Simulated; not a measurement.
Ge:
```cif
data_Ge2
_chemical_formula_sum 'Ge2'
_space_group_name_H-M_alt 'P 1'
_space_group_IT_number 1
_cell_length_a 3.97500
_cell_length_b 3.97500
_cell_length_c 3.97500
_cell_angle_alpha 60.000
_cell_angle_beta 60.000
_cell_angle_gamma 60.000
loop_
_space_group_symop_operation_xyz
  'x, y, z'
loop_
_atom_site_label
_atom_site_type_symbol
_atom_site_fract_x
_atom_site_fract_y
_atom_site_fract_z
_atom_site_occupancy
Ge1 Ge 0.00000 0.00000 0.00000 1
Ge2 Ge 0.25000 0.25000 0.25000 1
```

Relaxed with LDA.

Q: Which orbitals make up the states near the Fermi level at the LDA level (PAW)?

A: Within 0.5 eV of the Fermi level: Ge 4p 82 %, Ge 4s 15 %. Projections are on Löwdin-orthogonalised atomic valence shells; empty p or d shells of many metals are not among them.

Q: Tabulate the density of states.

A: States/eV per cell of 2 atoms, in 0.25 eV bins, energy from the Fermi level.

| E (eV) | total | Ge 4p | Ge 4s |
|---|---|---|---|
| -7.85 | 0.86 | 0.35 | 0.50 |
| -7.60 | 1.15 | 0.54 | 0.59 |
| -7.35 | 0.69 | 0.31 | 0.37 |
| -7.10 | 0.55 | 0.25 | 0.30 |
| -6.85 | 0.46 | 0.21 | 0.25 |
| -6.60 | 0.39 | 0.18 | 0.21 |
| -6.35 | 0.34 | 0.15 | 0.18 |
| -6.10 | 0.30 | 0.14 | 0.16 |
| -5.85 | 0.26 | 0.12 | 0.14 |
| -5.60 | 0.23 | 0.11 | 0.12 |
| -5.35 | 0.20 | 0.09 | 0.10 |
| -5.10 | 0.17 | 0.08 | 0.09 |
| -4.85 | 0.15 | 0.07 | 0.08 |
| -4.60 | 0.26 | 0.18 | 0.07 |
| -4.35 | 1.11 | 1.02 | 0.08 |
| -4.10 | 1.17 | 1.07 | 0.09 |
| -3.85 | 1.02 | 0.92 | 0.09 |
| -3.60 | 1.07 | 0.97 | 0.09 |
| -3.35 | 1.18 | 1.09 | 0.08 |
| -3.10 | 1.45 | 1.37 | 0.08 |
| -2.85 | 1.41 | 1.33 | 0.07 |
| -2.60 | 1.34 | 1.27 | 0.06 |
| -2.35 | 1.27 | 1.21 | 0.05 |
| -2.10 | 1.20 | 1.15 | 0.04 |
| -1.85 | 1.15 | 1.10 | 0.04 |
| -1.60 | 1.09 | 1.05 | 0.03 |
| -1.35 | 0.78 | 0.75 | 0.02 |
| -1.10 | 0.52 | 0.50 | 0.01 |
| -0.85 | 0.36 | 0.35 | 0.01 |
| -0.60 | 0.25 | 0.24 | 0.00 |
| -0.35 | 0.15 | 0.14 | 0.00 |
| -0.10 | 0.04 | 0.04 | 0.00 |
| 0.15 | 0.01 | 0.00 | 0.01 |
| 0.40 | 0.08 | 0.04 | 0.04 |
| 0.65 | 0.33 | 0.19 | 0.11 |
| 0.90 | 0.62 | 0.37 | 0.19 |
| 1.15 | 0.90 | 0.55 | 0.27 |
| 1.40 | 1.24 | 0.78 | 0.35 |
| 1.65 | 1.77 | 1.13 | 0.47 |
| 1.90 | 1.45 | 0.94 | 0.37 |
| 2.15 | 1.00 | 0.64 | 0.25 |
| 2.40 | 0.88 | 0.57 | 0.20 |
| 2.65 | 1.00 | 0.66 | 0.21 |
| 2.90 | 1.01 | 0.69 | 0.19 |
| 3.15 | 0.88 | 0.65 | 0.13 |
| 3.40 | 1.62 | 1.26 | 0.14 |
| 3.65 | 1.64 | 1.26 | 0.13 |
| 3.90 | 1.18 | 0.92 | 0.09 |
| 4.15 | 1.05 | 0.81 | 0.08 |
| 4.40 | 1.09 | 0.81 | 0.07 |
| 4.65 | 1.44 | 1.01 | 0.08 |

Space group Fd-3m (diamond). The cell was relaxed with LDA under the symmetry of its start. The volume moved by -26 % from the start of the relaxation. The measured gap is 0.79 eV (static lattice; measured zero-point renormalisation of 52 meV added back; as given in Anna Miglio, Véronique Brousseau-Couture, Emile Godbout et al., npj Computational Materials (2020), arXiv:2011.12765), which this level misses. Scalar-relativistic: spin–orbit coupling is off unless named, which matters more the heavier the elements.

Potentials: the earlier of the program's two PAW sets. The files were generated under PBE; for other functionals the program regenerates the frozen cores, and for LDA and PBEsol the local potential too.
